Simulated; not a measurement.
# PH2+ (singlet): B2PLYP, RKS PBE0, RPA-PBE over a scan of the distance P1–H3, cc-pVDZ, part 2 of 3

Gaussian basis; cc-pVDZ, all electrons in the functionals, frozen cores in the correlation of double hybrids and RPA. Earlier steps stand in the parts before.

## Step 14: RKS PBE0, 1.281 Å

Contents of in.yaml:

```yaml
crystal:
  periodic: [false, false, false]
  atoms:
    - {symbol: P, position_ang: [0.000000, -0.057672, 0.003249]}
    - {symbol: H, position_ang: [0.000000, 0.937723, -1.022307]}
    - {symbol: H, position_ang: [0.000000, 0.834513, 0.922470]}
basis:
  gaussian: {orbitals: cc-pVDZ}
total_charge: 1
hamiltonian: {xc: {name: PBE0}}
```

Launch:

```
> dft run in.yaml --threads 1 --pin off --events-out ev --progress --plain --max-ram 2393MiB
```

The program printed, cut to the lines that bear on the results:

```text
Functional definition: PBE0
  name "PBE0"
  cite "Adamo & Barone, J. Chem. Phys. 110, 6158 (1999) doi:10.1063/1.478522"
  cite "Perdew, Burke & Ernzerhof, Phys. Rev. Lett. 77, 3865 (1996) doi:10.1103/PhysRevLett.77.3865"
  parent pbe
[...]
279 factors; integrals over basis functions are off by at most 1.3e-3 eV
[...]
mean field -9306.03559567 eV, -341.9905002835 hartree, gradient 1.2e-5 eV, S^2 0.000000; 0 other end points of the search recorded, 0 dependent functions left out
reference -9306.03561188 eV, -341.9905008790 hartree; 8, 8 occupied and 20, 20 virtual orbitals, 279 factors
Total energy: -9306.03561188 eV, -341.9905008790 hartree
```

It took 0.24 s on 1 thread of Arm Neoverse V2, shared host.

## Step 15: RKS PBE0, 1.429 Å

Contents of in.yaml:

```yaml
crystal:
  periodic: [false, false, false]
  atoms:
    - {symbol: P, position_ang: [0.000000, -0.060825, 0.000000]}
    - {symbol: H, position_ang: [0.000000, 0.934570, -1.025556]}
    - {symbol: H, position_ang: [0.000000, 0.934568, 1.025558]}
basis:
  gaussian: {orbitals: cc-pVDZ}
total_charge: 1
hamiltonian: {xc: {name: PBE0}}
```

The command is unchanged.

The program printed, cut to the lines that bear on the results:

```text
Functional definition: PBE0
  name "PBE0"
  cite "Adamo & Barone, J. Chem. Phys. 110, 6158 (1999) doi:10.1063/1.478522"
  cite "Perdew, Burke & Ernzerhof, Phys. Rev. Lett. 77, 3865 (1996) doi:10.1103/PhysRevLett.77.3865"
  parent pbe
[...]
282 factors; integrals over basis functions are off by at most 8.7e-4 eV
[...]
mean field -9306.38362202 eV, -342.0032900159 hartree, gradient 2.0e-5 eV, S^2 0.000000; 0 other end points of the search recorded, 0 dependent functions left out
reference -9306.38363836 eV, -342.0032906162 hartree; 8, 8 occupied and 20, 20 virtual orbitals, 282 factors
Total energy: -9306.38363836 eV, -342.0032906162 hartree
```

Run time: 0.24 s. Hardware: 1 thread of Arm Neoverse V2, shared host.

## Step 16: RKS PBE0, 1.538 Å

Contents of in.yaml:

```yaml
crystal:
  periodic: [false, false, false]
  atoms:
    - {symbol: P, position_ang: [0.000000, -0.063140, -0.002386]}
    - {symbol: H, position_ang: [0.000000, 0.932255, -1.027942]}
    - {symbol: H, position_ang: [0.000000, 1.008038, 1.101254]}
basis:
  gaussian: {orbitals: cc-pVDZ}
total_charge: 1
hamiltonian: {xc: {name: PBE0}}
```

Launched as before.

The program printed, cut to the lines that bear on the results:

```text
Functional definition: PBE0
  name "PBE0"
  cite "Adamo & Barone, J. Chem. Phys. 110, 6158 (1999) doi:10.1063/1.478522"
  cite "Perdew, Burke & Ernzerhof, Phys. Rev. Lett. 77, 3865 (1996) doi:10.1103/PhysRevLett.77.3865"
  parent pbe
[...]
279 factors; integrals over basis functions are off by at most 1.4e-3 eV
[...]
mean field -9306.30353049 eV, -342.0003467064 hartree, gradient 1.4e-5 eV, S^2 0.000000; 0 other end points of the search recorded, 0 dependent functions left out
reference -9306.30354698 eV, -342.0003473125 hartree; 8, 8 occupied and 20, 20 virtual orbitals, 279 factors
Total energy: -9306.30354698 eV, -342.0003473125 hartree
```

Wall time 0.24 s (1 thread of Arm Neoverse V2, shared host).

From 1.429 Å: +1.8 kcal/mol.

## Step 17: RKS PBE0, 1.754 Å

Contents of in.yaml:

```yaml
crystal:
  periodic: [false, false, false]
  atoms:
    - {symbol: P, position_ang: [0.000000, -0.067737, -0.007121]}
    - {symbol: H, position_ang: [0.000000, 0.927658, -1.032677]}
    - {symbol: H, position_ang: [0.000000, 1.153880, 1.251516]}
basis:
  gaussian: {orbitals: cc-pVDZ}
total_charge: 1
hamiltonian: {xc: {name: PBE0}}
```

Same command.

The program printed, cut to the lines that bear on the results:

```text
Functional definition: PBE0
  name "PBE0"
  cite "Adamo & Barone, J. Chem. Phys. 110, 6158 (1999) doi:10.1063/1.478522"
  cite "Perdew, Burke & Ernzerhof, Phys. Rev. Lett. 77, 3865 (1996) doi:10.1103/PhysRevLett.77.3865"
  parent pbe
[...]
283 factors; integrals over basis functions are off by at most 1.2e-3 eV
[...]
mean field -9305.74681356 eV, -341.9798877364 hartree, gradient 2.2e-5 eV, S^2 0.000000; 0 other end points of the search recorded, 0 dependent functions left out
reference -9305.74683022 eV, -341.9798883488 hartree; 8, 8 occupied and 20, 20 virtual orbitals, 283 factors
Total energy: -9305.74683022 eV, -341.9798883488 hartree
```

Run time: 0.24 s. Hardware: 1 thread of Arm Neoverse V2, shared host.

From 1.429 Å: +14.7 kcal/mol.

## Step 18: RKS PBE0, 1.929 Å

Contents of in.yaml:

```yaml
crystal:
  periodic: [false, false, false]
  atoms:
    - {symbol: P, position_ang: [0.000000, -0.071461, -0.010958]}
    - {symbol: H, position_ang: [0.000000, 0.923934, -1.036514]}
    - {symbol: H, position_ang: [0.000000, 1.272039, 1.373256]}
basis:
  gaussian: {orbitals: cc-pVDZ}
total_charge: 1
hamiltonian: {xc: {name: PBE0}}
```

The command is unchanged.

The program printed, cut to the lines that bear on the results:

```text
Functional definition: PBE0
  name "PBE0"
  cite "Adamo & Barone, J. Chem. Phys. 110, 6158 (1999) doi:10.1063/1.478522"
  cite "Perdew, Burke & Ernzerhof, Phys. Rev. Lett. 77, 3865 (1996) doi:10.1103/PhysRevLett.77.3865"
  parent pbe
[...]
284 factors; integrals over basis functions are off by at most 6.1e-4 eV
[...]
mean field -9305.14415243 eV, -341.9577403486 hartree, gradient 4.3e-5 eV, S^2 0.000000; 0 other end points of the search recorded, 0 dependent functions left out
reference -9305.14416888 eV, -341.9577409531 hartree; 8, 8 occupied and 20, 20 virtual orbitals, 284 factors
Total energy: -9305.14416888 eV, -341.9577409531 hartree
```

It took 0.24 s on 1 thread of Arm Neoverse V2, shared host.

From 1.429 Å: +28.6 kcal/mol.

## Step 19: RKS PBE0, 2.275 Å

Contents of in.yaml:

```yaml
crystal:
  periodic: [false, false, false]
  atoms:
    - {symbol: P, position_ang: [0.000000, -0.078824, -0.018544]}
    - {symbol: H, position_ang: [0.000000, 0.916571, -1.044100]}
    - {symbol: H, position_ang: [0.000000, 1.505657, 1.613953]}
basis:
  gaussian: {orbitals: cc-pVDZ}
total_charge: 1
hamiltonian: {xc: {name: PBE0}}
```

Same command.

The program printed, cut to the lines that bear on the results:

```text
Functional definition: PBE0
  name "PBE0"
  cite "Adamo & Barone, J. Chem. Phys. 110, 6158 (1999) doi:10.1063/1.478522"
  cite "Perdew, Burke & Ernzerhof, Phys. Rev. Lett. 77, 3865 (1996) doi:10.1103/PhysRevLett.77.3865"
  parent pbe
[...]
281 factors; integrals over basis functions are off by at most 1.2e-3 eV
[...]
mean field -9303.95281567 eV, -341.9139595301 hartree, gradient 3.0e-5 eV, S^2 0.000000; 0 other end points of the search recorded, 0 dependent functions left out
reference -9303.95283221 eV, -341.9139601380 hartree; 8, 8 occupied and 20, 20 virtual orbitals, 281 factors
Total energy: -9303.95283221 eV, -341.9139601380 hartree
```

Wall time 0.24 s (1 thread of Arm Neoverse V2, shared host).

From 1.429 Å: +56.1 kcal/mol.

## Step 20: RKS PBE0, 2.591 Å

Contents of in.yaml:

```yaml
crystal:
  periodic: [false, false, false]
  atoms:
    - {symbol: P, position_ang: [0.000000, -0.085548, -0.025472]}
    - {symbol: H, position_ang: [0.000000, 0.909847, -1.051028]}
    - {symbol: H, position_ang: [0.000000, 1.719018, 1.833781]}
basis:
  gaussian: {orbitals: cc-pVDZ}
total_charge: 1
hamiltonian: {xc: {name: PBE0}}
```

The command is unchanged.

The program printed, cut to the lines that bear on the results:

```text
Functional definition: PBE0
  name "PBE0"
  cite "Adamo & Barone, J. Chem. Phys. 110, 6158 (1999) doi:10.1063/1.478522"
  cite "Perdew, Burke & Ernzerhof, Phys. Rev. Lett. 77, 3865 (1996) doi:10.1103/PhysRevLett.77.3865"
  parent pbe
[...]
282 factors; integrals over basis functions are off by at most 6.4e-4 eV
[...]
mean field -9303.05349953 eV, -341.8809102716 hartree, gradient 6.9e-5 eV, S^2 0.000000; 0 other end points of the search recorded, 0 dependent functions left out
reference -9303.05351663 eV, -341.8809108999 hartree; 8, 8 occupied and 20, 20 virtual orbitals, 282 factors
Total energy: -9303.05351663 eV, -341.8809108999 hartree
```

Run time: 0.27 s. Hardware: 1 thread of Arm Neoverse V2, shared host.

From 1.429 Å: +76.8 kcal/mol.

## Step 21: RKS PBE0, 3.076 Å

Contents of in.yaml:

```yaml
crystal:
  periodic: [false, false, false]
  atoms:
    - {symbol: P, position_ang: [0.000000, -0.095868, -0.036105]}
    - {symbol: H, position_ang: [0.000000, 0.899527, -1.061661]}
    - {symbol: H, position_ang: [0.000000, 2.046488, 2.171174]}
basis:
  gaussian: {orbitals: cc-pVDZ}
total_charge: 1
hamiltonian: {xc: {name: PBE0}}
```

Launched as before.

The program printed, cut to the lines that bear on the results:

```text
Functional definition: PBE0
  name "PBE0"
  cite "Adamo & Barone, J. Chem. Phys. 110, 6158 (1999) doi:10.1063/1.478522"
  cite "Perdew, Burke & Ernzerhof, Phys. Rev. Lett. 77, 3865 (1996) doi:10.1103/PhysRevLett.77.3865"
  parent pbe
[...]
283 factors; integrals over basis functions are off by at most 6.4e-4 eV
[...]
mean field -9302.09268956 eV, -341.8456011564 hartree, gradient 1.5e-5 eV, S^2 0.000000; 1 other end points of the search recorded, 0 dependent functions left out
reference -9302.09270780 eV, -341.8456018269 hartree; 8, 8 occupied and 20, 20 virtual orbitals, 283 factors
Total energy: -9302.09270780 eV, -341.8456018269 hartree
```

It took 0.3 s on 1 thread of Arm Neoverse V2, shared host.

From 1.429 Å: +99.0 kcal/mol.

## Step 22: RKS PBE0, 3.937 Å

Contents of in.yaml:

```yaml
crystal:
  periodic: [false, false, false]
  atoms:
    - {symbol: P, position_ang: [0.000000, -0.114190, -0.054982]}
    - {symbol: H, position_ang: [0.000000, 0.881205, -1.080538]}
    - {symbol: H, position_ang: [0.000000, 2.627831, 2.770135]}
basis:
  gaussian: {orbitals: cc-pVDZ}
total_charge: 1
hamiltonian: {xc: {name: PBE0}}
```

Launched as before.

The program printed, cut to the lines that bear on the results:

```text
Functional definition: PBE0
  name "PBE0"
  cite "Adamo & Barone, J. Chem. Phys. 110, 6158 (1999) doi:10.1063/1.478522"
  cite "Perdew, Burke & Ernzerhof, Phys. Rev. Lett. 77, 3865 (1996) doi:10.1103/PhysRevLett.77.3865"
  parent pbe
[...]
281 factors; integrals over basis functions are off by at most 6.5e-4 eV
[...]
mean field -9301.27358517 eV, -341.8154996252 hartree, gradient 1.9e-5 eV, S^2 0.000000; 1 other end points of the search recorded, 0 dependent functions left out
reference -9301.27360521 eV, -341.8155003616 hartree; 8, 8 occupied and 20, 20 virtual orbitals, 281 factors
Total energy: -9301.27360521 eV, -341.8155003616 hartree
```

Run time: 0.3 s. Hardware: 1 thread of Arm Neoverse V2, shared host.

From 1.429 Å: +117.8 kcal/mol.

## Step 23: RKS PBE0, 4.902 Å

Contents of in.yaml:

```yaml
crystal:
  periodic: [false, false, false]
  atoms:
    - {symbol: P, position_ang: [0.000000, -0.134725, -0.076139]}
    - {symbol: H, position_ang: [0.000000, 0.860670, -1.101695]}
    - {symbol: H, position_ang: [0.000000, 3.279395, 3.441444]}
basis:
  gaussian: {orbitals: cc-pVDZ}
total_charge: 1
hamiltonian: {xc: {name: PBE0}}
```

Same command.

The program printed, cut to the lines that bear on the results:

```text
Functional definition: PBE0
  name "PBE0"
  cite "Adamo & Barone, J. Chem. Phys. 110, 6158 (1999) doi:10.1063/1.478522"
  cite "Perdew, Burke & Ernzerhof, Phys. Rev. Lett. 77, 3865 (1996) doi:10.1103/PhysRevLett.77.3865"
  parent pbe
[...]
280 factors; integrals over basis functions are off by at most 6.5e-4 eV
[...]
mean field -9301.01928309 eV, -341.8061541961 hartree, gradient 5.3e-6 eV, S^2 0.000000; 1 other end points of the search recorded, 0 dependent functions left out
reference -9301.01930511 eV, -341.8061550055 hartree; 8, 8 occupied and 20, 20 virtual orbitals, 280 factors
Total energy: -9301.01930511 eV, -341.8061550055 hartree
```

Wall time 0.39 s (1 thread of Arm Neoverse V2, shared host).

From 1.429 Å: +123.7 kcal/mol.

## Step 24: RPA-PBE, 1.154 Å

Contents of in.yaml:

```yaml
crystal:
  periodic: [false, false, false]
  atoms:
    - {symbol: P, position_ang: [0.000000, -0.054969, 0.006033]}
    - {symbol: H, position_ang: [0.000000, 0.940426, -1.019523]}
    - {symbol: H, position_ang: [0.000000, 0.748763, 0.834122]}
basis:
  gaussian: {orbitals: cc-pVDZ}
total_charge: 1
magnetization: {spin_polarized: true, initial_magnetization: 0}
hamiltonian: {xc: {name: PBE}}
correlation: {method: rpa, electrons: outside_noble_gas}
```

Same command.

The program printed, cut to the lines that bear on the results:

```text
Functional definition: PBE
  name "PBE"
  cite "Perdew, Burke & Ernzerhof, Phys. Rev. Lett. 77, 3865 (1996) doi:10.1103/PhysRevLett.77.3865"
  parent pbe
[...]
279 factors; integrals over basis functions are off by at most 1.3e-3 eV
[...]
mean field -9304.05606825 eV, -341.9177539923 hartree, gradient 6.9e-7 eV, S^2 0.075368; 4 other end points of the search recorded, 0 dependent functions left out
5 core orbitals not correlated: weight in the atoms' cores, before any rotation towards them, 1.000 or more for the frozen orbitals, at most 0.000 for the correlated occupied ones
reference -9292.00797962 eV, -341.4749949020 hartree; 3, 3 occupied and 20, 20 virtual orbitals, 279 factors
Total energy: -9297.57039891 eV, -341.6794100405 hartree
```

It took 1.1 s on 1 thread of Arm Neoverse V2, shared host.

From the report: ⟨S²⟩ of the determinant 0.075 (pure singlet: 0.00).

## Step 25: RPA-PBE, 1.281 Å

Contents of in.yaml:

```yaml
crystal:
  periodic: [false, false, false]
  atoms:
    - {symbol: P, position_ang: [0.000000, -0.057672, 0.003249]}
    - {symbol: H, position_ang: [0.000000, 0.937723, -1.022307]}
    - {symbol: H, position_ang: [0.000000, 0.834513, 0.922470]}
basis:
  gaussian: {orbitals: cc-pVDZ}
total_charge: 1
magnetization: {spin_polarized: true, initial_magnetization: 0}
hamiltonian: {xc: {name: PBE}}
correlation: {method: rpa, electrons: outside_noble_gas}
```

Launched as before.

The program printed, cut to the lines that bear on the results:

```text
Functional definition: PBE
  name "PBE"
  cite "Perdew, Burke & Ernzerhof, Phys. Rev. Lett. 77, 3865 (1996) doi:10.1103/PhysRevLett.77.3865"
  parent pbe
[...]
279 factors; integrals over basis functions are off by at most 1.3e-3 eV
[...]
mean field -9305.12073929 eV, -341.9568799314 hartree, gradient 9.2e-7 eV, S^2 0.036751; 4 other end points of the search recorded, 0 dependent functions left out
5 core orbitals not correlated: weight in the atoms' cores, before any rotation towards them, 1.000 or more for the frozen orbitals, at most 0.000 for the correlated occupied ones
reference -9292.98138363 eV, -341.5107668392 hartree; 3, 3 occupied and 20, 20 virtual orbitals, 279 factors
Total energy: -9298.62748262 eV, -341.7182571500 hartree
```

Wall time 1.1 s (1 thread of Arm Neoverse V2, shared host).

From the report: ⟨S²⟩ of the determinant 0.037 (pure singlet: 0.00).

## Step 26: RPA-PBE, 1.429 Å

Contents of in.yaml:

```yaml
crystal:
  periodic: [false, false, false]
  atoms:
    - {symbol: P, position_ang: [0.000000, -0.060825, 0.000000]}
    - {symbol: H, position_ang: [0.000000, 0.934570, -1.025556]}
    - {symbol: H, position_ang: [0.000000, 0.934568, 1.025558]}
basis:
  gaussian: {orbitals: cc-pVDZ}
total_charge: 1
magnetization: {spin_polarized: true, initial_magnetization: 0}
hamiltonian: {xc: {name: PBE}}
correlation: {method: rpa, electrons: outside_noble_gas}
```

Launched as before.

The program printed, cut to the lines that bear on the results:

```text
Functional definition: PBE
  name "PBE"
  cite "Perdew, Burke & Ernzerhof, Phys. Rev. Lett. 77, 3865 (1996) doi:10.1103/PhysRevLett.77.3865"
  parent pbe
[...]
282 factors; integrals over basis functions are off by at most 8.7e-4 eV
[...]
mean field -9305.50758308 eV, -341.9710961787 hartree, gradient 5.7e-9 eV, S^2 0.002853; 5 other end points of the search recorded, 0 dependent functions left out
5 core orbitals not correlated: weight in the atoms' cores, before any rotation towards them, 1.000 or more for the frozen orbitals, at most 0.000 for the correlated occupied ones
reference -9293.23744381 eV, -341.5201768775 hartree; 3, 3 occupied and 20, 20 virtual orbitals, 282 factors
Total energy: -9298.99223716 eV, -341.7316616324 hartree
```

Run time: 1.9 s. Hardware: 1 thread of Arm Neoverse V2, shared host.

From the report: ⟨S²⟩ of the determinant 0.003 (pure singlet: 0.00).

## Step 27: RPA-PBE, 1.538 Å

Contents of in.yaml:

```yaml
crystal:
  periodic: [false, false, false]
  atoms:
    - {symbol: P, position_ang: [0.000000, -0.063140, -0.002386]}
    - {symbol: H, position_ang: [0.000000, 0.932255, -1.027942]}
    - {symbol: H, position_ang: [0.000000, 1.008038, 1.101254]}
basis:
  gaussian: {orbitals: cc-pVDZ}
total_charge: 1
magnetization: {spin_polarized: true, initial_magnetization: 0}
hamiltonian: {xc: {name: PBE}}
correlation: {method: rpa, electrons: outside_noble_gas}
```

The command is unchanged.

The program printed, cut to the lines that bear on the results:

```text
Functional definition: PBE
  name "PBE"
  cite "Perdew, Burke & Ernzerhof, Phys. Rev. Lett. 77, 3865 (1996) doi:10.1103/PhysRevLett.77.3865"
  parent pbe
[...]
279 factors; integrals over basis functions are off by at most 1.4e-3 eV
[...]
mean field -9305.46025045 eV, -341.9693567364 hartree, gradient 3.6e-7 eV, S^2 0.000000; 3 other end points of the search recorded, 0 dependent functions left out
5 core orbitals not correlated: weight in the atoms' cores, before any rotation towards them, 1.000 or more for the frozen orbitals, at most 0.000 for the correlated occupied ones
reference -9293.09071605 eV, -341.5147847318 hartree; 3, 3 occupied and 20, 20 virtual orbitals, 279 factors
Total energy: -9298.91509052 eV, -341.7288265457 hartree
```

Wall time 1 s (1 thread of Arm Neoverse V2, shared host).

From the report: ⟨S²⟩ of the determinant 0.000 (pure singlet: 0.00).

From 1.429 Å: +1.8 kcal/mol.

## Step 28: RPA-PBE, 1.754 Å

Contents of in.yaml:

```yaml
crystal:
  periodic: [false, false, false]
  atoms:
    - {symbol: P, position_ang: [0.000000, -0.067737, -0.007121]}
    - {symbol: H, position_ang: [0.000000, 0.927658, -1.032677]}
    - {symbol: H, position_ang: [0.000000, 1.153880, 1.251516]}
basis:
  gaussian: {orbitals: cc-pVDZ}
total_charge: 1
magnetization: {spin_polarized: true, initial_magnetization: 0}
hamiltonian: {xc: {name: PBE}}
correlation: {method: rpa, electrons: outside_noble_gas}
```

The command is unchanged.

The program printed, cut to the lines that bear on the results:

```text
Functional definition: PBE
  name "PBE"
  cite "Perdew, Burke & Ernzerhof, Phys. Rev. Lett. 77, 3865 (1996) doi:10.1103/PhysRevLett.77.3865"
  parent pbe
[...]
283 factors; integrals over basis functions are off by at most 1.2e-3 eV
[...]
mean field -9304.97388310 eV, -341.9514830662 hartree, gradient 4.4e-7 eV, S^2 0.000000; 6 other end points of the search recorded, 0 dependent functions left out
5 core orbitals not correlated: weight in the atoms' cores, before any rotation towards them, 1.000 or more for the frozen orbitals, at most 0.000 for the correlated occupied ones
reference -9292.38837985 eV, -341.4889743523 hartree; 3, 3 occupied and 20, 20 virtual orbitals, 283 factors
Total energy: -9298.37539495 eV, -341.7089930993 hartree
```

It took 1.8 s on 1 thread of Arm Neoverse V2, shared host.

From the report: ⟨S²⟩ of the determinant 0.000 (pure singlet: 0.00).

From 1.429 Å: +14.2 kcal/mol.

## Step 29: RPA-PBE, 1.929 Å

Contents of in.yaml:

```yaml
crystal:
  periodic: [false, false, false]
  atoms:
    - {symbol: P, position_ang: [0.000000, -0.071461, -0.010958]}
    - {symbol: H, position_ang: [0.000000, 0.923934, -1.036514]}
    - {symbol: H, position_ang: [0.000000, 1.272039, 1.373256]}
basis:
  gaussian: {orbitals: cc-pVDZ}
total_charge: 1
magnetization: {spin_polarized: true, initial_magnetization: 0}
hamiltonian: {xc: {name: PBE}}
correlation: {method: rpa, electrons: outside_noble_gas}
```

Same command.

The program printed, cut to the lines that bear on the results:

```text
Functional definition: PBE
  name "PBE"
  cite "Perdew, Burke & Ernzerhof, Phys. Rev. Lett. 77, 3865 (1996) doi:10.1103/PhysRevLett.77.3865"
  parent pbe
[...]
284 factors; integrals over basis functions are off by at most 6.1e-4 eV
[...]
mean field -9304.43099216 eV, -341.9315321920 hartree, gradient 3.9e-6 eV, S^2 0.036373; 9 other end points of the search recorded, 0 dependent functions left out
5 core orbitals not correlated: weight in the atoms' cores, before any rotation towards them, 1.000 or more for the frozen orbitals, at most 0.000 for the correlated occupied ones
reference -9291.67128721 eV, -341.4626216838 hartree; 3, 3 occupied and 20, 20 virtual orbitals, 284 factors
Total energy: -9297.79134965 eV, -341.6875298303 hartree
```

Wall time 1.9 s (1 thread of Arm Neoverse V2, shared host).

From the report: ⟨S²⟩ of the determinant 0.036 (pure singlet: 0.00).

From 1.429 Å: +27.7 kcal/mol.

## Step 30: RPA-PBE, 2.275 Å

Contents of in.yaml:

```yaml
crystal:
  periodic: [false, false, false]
  atoms:
    - {symbol: P, position_ang: [0.000000, -0.078824, -0.018544]}
    - {symbol: H, position_ang: [0.000000, 0.916571, -1.044100]}
    - {symbol: H, position_ang: [0.000000, 1.505657, 1.613953]}
basis:
  gaussian: {orbitals: cc-pVDZ}
total_charge: 1
magnetization: {spin_polarized: true, initial_magnetization: 0}
hamiltonian: {xc: {name: PBE}}
correlation: {method: rpa, electrons: outside_noble_gas}
```

The command is unchanged.

The program printed, cut to the lines that bear on the results:

```text
Functional definition: PBE
  name "PBE"
  cite "Perdew, Burke & Ernzerhof, Phys. Rev. Lett. 77, 3865 (1996) doi:10.1103/PhysRevLett.77.3865"
  parent pbe
[...]
281 factors; integrals over basis functions are off by at most 1.2e-3 eV
[...]
mean field -9303.37457707 eV, -341.8927096536 hartree, gradient 2.9e-6 eV, S^2 0.220775; 10 other end points of the search recorded, 0 dependent functions left out
5 core orbitals not correlated: weight in the atoms' cores, before any rotation towards them, 1.000 or more for the frozen orbitals, at most 0.000 for the correlated occupied ones
reference -9290.26294544 eV, -341.4108660784 hartree; 3, 3 occupied and 20, 20 virtual orbitals, 281 factors
Total energy: -9296.69499347 eV, -341.6472394837 hartree
```

Run time: 1.8 s. Hardware: 1 thread of Arm Neoverse V2, shared host.

From the report: ⟨S²⟩ of the determinant 0.221 (pure singlet: 0.00).

From 1.429 Å: +53.0 kcal/mol.

(Part 2 of 3 ends here.)
